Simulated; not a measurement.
Cu (fcc (Cu type)): measured values beside static-lattice DFT from the program (plane waves, PAW), each functional on its own relaxed cell.

Basis and source of the measured values:
- a, V: static lattice; 0 K; as given in Gábor I. Csonka, John P. Perdew, Adrienn Ruzsinszky et al., Physical Review B (2009), arXiv:0903.4037
- B₀: static lattice; 0 K; 0 K value with the zero-point phonon effect removed; as given in Daniel Mejia-Rodriguez, S. B. Trickey, Physical review. B. (2018), arXiv:1807.09216
- C11, C12, C44: 0 K or low temperature; 0 K; extrapolated to 0 K; zero-point effects included; as given in Cristiano Malica, Andrea Dal Corso, Journal of Physics Condensed Matter (2021), arXiv:2109.00459

```csv
quantity,measured,LDA,PBE,PBEsol,r²SCAN
a (Å),3.595,3.518,3.628,3.563,3.579
V (Å³/atom),11.62,10.88,11.94,11.31,11.46
B₀ (GPa),144,188,141,168,163
C11 (GPa),176,232,–,210,202
C12 (GPa),125,166,–,147,144
C44 (GPa),81.8,98.9,–,93.8,91.4
```

Errors where the measurement is reduced to the static lattice: a: LDA -2.1 %, PBE 0.9 %, PBEsol -0.9 %, r²SCAN -0.4 %; V: LDA -6.3 %, PBE 2.8 %, PBEsol -2.6 %, r²SCAN -1.3 %; B₀: LDA 30.3 %, PBE -2.0 %, PBEsol 16.3 %, r²SCAN 12.7 %.

Where the basis is not the static lattice, differences also hold thermal and zero-point effects, which the calculations leave out.

All cells were relaxed under the symmetry of their starts (and spin orders); stability against distortions was not tested throughout. Named crystals with no word on spin ran without spin polarisation.

Potentials: the earlier of the program's two PAW sets. The files were generated under PBE; for other functionals the program regenerates the frozen cores, and for LDA and PBEsol the local potential too.

The program is a plane-wave DFT code.
